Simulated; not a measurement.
With DFT-r²SCAN with PAW potentials, CaI2 in the CdI2 type structure (P-3m1) relaxes to a = 4.518 Å, c = 7.250 Å. Ca has 6 nearest neighbours from 3.15 Å (octahedral); I has 3 nearest neighbours from 3.15 Å (trigonal pyramidal). Its formation energy from the elements is -1.87 eV/atom, with no fitted shifts.

It is gapped at this level: 4.15 eV (indirect). The valence maximum lies at Γ and the conduction minimum at M (3 equivalent valleys).

Measured, for comparison: ΔH_f (eV/atom) -1.85 [room temperature; 298 K; as given in Amanda Wang, Ryan Kingsbury, Matthew McDermott et al., Scientific Reports (2021), doi:10.1038/s41598-021-94550-5] against -1.87. The calculation is for a static lattice.

The first step of the workflow began from a Materials Project structure, measured or hypothetical; the Crystallography Open Database files this formula in space group No. 164, but the cells were not matched. Whether it is the stable phase at ambient conditions was not checked. The r²SCAN relaxation kept the symmetry of its start; its stability against distortions is not shown here. A crystal of weakly bound layers computed without a dispersion correction: the cell and the soft elastic constants depend strongly on that. The references are the lowest solids computed at this level, not always the standard phases. Spin–orbit coupling is left out wherever it is not named.

Potentials: the later of the program's two PAW sets.
